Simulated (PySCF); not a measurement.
PySCF input (M06-2X/def2-TZVPD):

```python
from pyscf import gto, scf, dft

mol = gto.M(
    atom='''
    C     1.53627673    0.57214827    0.32255110
    C     0.05198928    0.83817034    0.12503813
    S    -0.85436042   -0.66617625   -0.25128999
    H    -1.61383760   -0.85876183    0.86582543
    H    -0.11397751    1.50680258   -0.72768466
    H     2.07101338    1.53091325    0.40204664
    H     1.72829395    0.03199031    1.26074749
    H     2.06867853   -0.01403613   -0.46583059
    ''',
    basis='def2-tzvpd',
    charge=-1,
    spin=0,
    verbose=4,
)

mf = dft.RKS(mol, xc='m062x').density_fit(auxbasis='def2-universal-jkfit')
mf.grids.level = 4
mf.conv_tol = 1e-9
mf.max_cycle = 100
mf.max_memory = 1500
mf.kernel()
if not mf.converged:
    mf = mf.newton()
    mf.kernel(mf.make_rdm1())
mf.analyze()
```

Output:

```
PySCF version 2.14.0

[INPUT] verbose = 4
[INPUT] num. atoms = 8
[INPUT] num. electrons = 34
[INPUT] charge = -1
[INPUT] spin (= nelec alpha-beta = 2S) = 0
[INPUT] symmetry False subgroup None
[INPUT] Mole.unit = angstrom
[INPUT] Symbol           X                Y                Z      unit          X                Y                Z       unit  Magmom
[INPUT]  1 C      1.536276730000   0.572148270000   0.322551100000 AA    2.903142271242   1.081203532944   0.609533240177 Bohr   0.0
[INPUT]  2 C      0.051989280000   0.838170340000   0.125038130000 AA    0.098245500613   1.583912388334   0.236287820828 Bohr   0.0
[INPUT]  3 S     -0.854360420000  -0.666176250000  -0.251289990000 AA   -1.614507205468  -1.258890663190  -0.474869258945 Bohr   0.0
[INPUT]  4 H     -1.613837600000  -0.858761830000   0.865825430000 AA   -3.049711073525  -1.622824664930   1.636172934384 Bohr   0.0
[INPUT]  5 H     -0.113977510000   1.506802580000  -0.727684660000 AA   -0.215386278260   2.847444199988  -1.375124712447 Bohr   0.0
[INPUT]  6 H      2.071013380000   1.530913250000   0.402046640000 AA    3.913648088510   2.893006762968   0.759758038902 Bohr   0.0
[INPUT]  7 H      1.728293950000   0.031990310000   1.260747490000 AA    3.266002228243   0.060452924540   2.382467468333 Bohr   0.0
[INPUT]  8 H      2.068678530000  -0.014036130000  -0.465830590000 AA    3.909235861468  -0.026524441549  -0.880292235545 Bohr   0.0

nuclear repulsion = 98.4742444983419
number of shells = 67
number of NR pGTOs = 231
number of NR cGTOs = 165
basis = def2-tzvpd
ecp = {}

******** <class 'pyscf.df.df_jk.DFRKS'> ********
method = DFRKS
initial guess = minao
damping factor = 0
level_shift factor = 0
DIIS = <class 'pyscf.scf.diis.CDIIS'>
diis_start_cycle = 1
diis_space = 8
diis_damp = 0
SCF conv_tol = 1e-09
SCF conv_tol_grad = None
SCF max_cycles = 100
direct_scf = False
XC library pyscf.dft.libxc version 7.1.2
    S. Lehtola, C. Steigemann, M. J. T. Oliveira, and M. A. L. Marques,  SoftwareX 7, 1–5 (2018)
XC functionals = m062x
    Y. Zhao and D. G. Truhlar,  Theor. Chem. Acc. 120, 215 (2008)
    Y. Zhao and D. G. Truhlar,  Theor. Chem. Acc. 120, 215 (2008)
radial grids:
    Treutler-Ahlrichs [JCP 102, 346 (1995); DOI:10.1063/1.469408] (M4) radial grids

becke partition: Becke, JCP 88, 2547 (1988); DOI:10.1063/1.454033
pruning grids: <function nwchem_prune>
grids dens level: 4
symmetrized grids: False
atomic radii adjust function: <function treutler_atomic_radii_adjust>
small_rho_cutoff = 0
Set gradient conv threshold to 3.16228e-05
Initial guess from minao.
tot grids = 164448
******** <class 'pyscf.df.df.DF'> ********
auxbasis = def2-universal-jkfit
init E= -477.413554725979
  HOMO = -0.192017071872446  LUMO = -0.00452082918985504  gap/eV = 5.10203
[...]
cycle= 11 E= -477.344689756262  delta_E= -5.55e-10  |g|= 8.47e-06  |ddm|= 0.000765
  HOMO = -0.00149337157964524  LUMO = 0.137274784790431  gap/eV = 3.77607
Extra cycle  E= -477.344689756344  delta_E= -8.19e-11  |g|= 5.8e-06  |ddm|= 0.000317
converged SCF energy = -477.344689756344
**** SCF Summaries ****
Total Energy =                        -477.344689756343996
Nuclear Repulsion Energy =              98.474244498341918
One-electron Energy =                 -858.317724982583400
Two-electron Energy =                  282.498790727897472
Two-electron Coulomb Energy =          321.019629268534914
DFT Exchange-Correlation Energy =      -38.520838540637456
HOMO-LUMO gap [eV] =                     3.776073870269878
**** MO energy ****
MO #1   energy= -89.6871536632751  occ= 2
MO #2   energy= -10.3367048646336  occ= 2
MO #3   energy= -10.2977522817369  occ= 2
MO #4   energy= -8.0436760581441   occ= 2
MO #5   energy= -5.96349478285252  occ= 2
MO #6   energy= -5.96128128685884  occ= 2
MO #7   energy= -5.95952109243933  occ= 2
MO #8   energy= -0.654498435940489 occ= 2
MO #9   energy= -0.577477530152429 occ= 2
MO #10  energy= -0.430290704350309 occ= 2
MO #11  energy= -0.293426991706377 occ= 2
MO #12  energy= -0.279293182441308 occ= 2
MO #13  energy= -0.232131838518763 occ= 2
MO #14  energy= -0.216334466619844 occ= 2
MO #15  energy= -0.174072068317532 occ= 2
MO #16  energy= -0.085063273888327 occ= 2
MO #17  energy= -0.00149337157964524 occ= 2
MO #18  energy= 0.137274784790431  occ= 0
MO #19  energy= 0.159989813639377  occ= 0
MO #20  energy= 0.16573054666655   occ= 0
MO #21  energy= 0.171339038757618  occ= 0
MO #22  energy= 0.205545380011777  occ= 0
MO #23  energy= 0.228156588318882  occ= 0
MO #24  energy= 0.2509701240478    occ= 0
MO #25  energy= 0.268834968748561  occ= 0
MO #26  energy= 0.276571409901581  occ= 0
MO #27  energy= 0.291641753775225  occ= 0
MO #28  energy= 0.300838782119164  occ= 0
MO #29  energy= 0.30820879529011   occ= 0
MO #30  energy= 0.32928507704334   occ= 0
MO #31  energy= 0.333879656849021  occ= 0
MO #32  energy= 0.342508797968502  occ= 0
MO #33  energy= 0.365219073726797  occ= 0
MO #34  energy= 0.382100732394458  occ= 0
MO #35  energy= 0.383701884176455  occ= 0
MO #36  energy= 0.390548716912726  occ= 0
MO #37  energy= 0.393923750630304  occ= 0
MO #38  energy= 0.413066559594253  occ= 0
MO #39  energy= 0.417421715571749  occ= 0
MO #40  energy= 0.428218249202264  occ= 0
MO #41  energy= 0.436315726926091  occ= 0
MO #42  energy= 0.440905325127787  occ= 0
MO #43  energy= 0.465317779597842  occ= 0
MO #44  energy= 0.465900233147471  occ= 0
MO #45  energy= 0.477914543116424  occ= 0
MO #46  energy= 0.479552308742476  occ= 0
MO #47  energy= 0.488276462297527  occ= 0
MO #48  energy= 0.502844761792786  occ= 0
MO #49  energy= 0.504786548838246  occ= 0
MO #50  energy= 0.517696225694292  occ= 0
MO #51  energy= 0.527792398418419  occ= 0
MO #52  energy= 0.541717198455996  occ= 0
MO #53  energy= 0.553022285920169  occ= 0
MO #54  energy= 0.569426198543024  occ= 0
MO #55  energy= 0.584696739093233  occ= 0
MO #56  energy= 0.592890436239768  occ= 0
MO #57  energy= 0.600204478702578  occ= 0
MO #58  energy= 0.607079739270565  occ= 0
MO #59  energy= 0.615098744026914  occ= 0
MO #60  energy= 0.622362780467027  occ= 0
MO #61  energy= 0.655652014925074  occ= 0
MO #62  energy= 0.678393904118877  occ= 0
MO #63  energy= 0.69224373148586   occ= 0
MO #64  energy= 0.735263419695083  occ= 0
MO #65  energy= 0.74517390872722   occ= 0
MO #66  energy= 0.77975200244724   occ= 0
MO #67  energy= 0.798869581019402  occ= 0
MO #68  energy= 0.812117734042172  occ= 0
MO #69  energy= 0.819590496593933  occ= 0
MO #70  energy= 0.829650540759755  occ= 0
MO #71  energy= 0.850871149589251  occ= 0
MO #72  energy= 0.866140724287781  occ= 0
MO #73  energy= 0.877762410452492  occ= 0
MO #74  energy= 0.903707353266618  occ= 0
MO #75  energy= 0.905643259460424  occ= 0
MO #76  energy= 0.911956360980475  occ= 0
MO #77  energy= 0.932892028997323  occ= 0
MO #78  energy= 0.95177640852953   occ= 0
MO #79  energy= 0.95998619475918   occ= 0
MO #80  energy= 1.01293353365136   occ= 0
MO #81  energy= 1.05388372406487   occ= 0
MO #82  energy= 1.1475315846934    occ= 0
MO #83  energy= 1.17001110038542   occ= 0
MO #84  energy= 1.21111796842149   occ= 0
MO #85  energy= 1.25699873736567   occ= 0
MO #86  energy= 1.35032634944643   occ= 0
MO #87  energy= 1.37924017252251   occ= 0
MO #88  energy= 1.39293173675692   occ= 0
MO #89  energy= 1.42033508819295   occ= 0
MO #90  energy= 1.45733249263653   occ= 0
MO #91  energy= 1.50795547175124   occ= 0
MO #92  energy= 1.53681951935409   occ= 0
MO #93  energy= 1.7070675165776    occ= 0
MO #94  energy= 1.74628475750513   occ= 0
MO #95  energy= 1.84226703004645   occ= 0
MO #96  energy= 1.85644759732495   occ= 0
MO #97  energy= 1.87631569411257   occ= 0
MO #98  energy= 1.87827460637633   occ= 0
MO #99  energy= 1.8868116329036    occ= 0
MO #100 energy= 1.91475771246616   occ= 0
MO #101 energy= 1.94671669002437   occ= 0
MO #102 energy= 1.96600162233385   occ= 0
MO #103 energy= 2.00461277064154   occ= 0
MO #104 energy= 2.01421438792242   occ= 0
MO #105 energy= 2.02482220797281   occ= 0
MO #106 energy= 2.03769550720642   occ= 0
MO #107 energy= 2.04629003751622   occ= 0
```
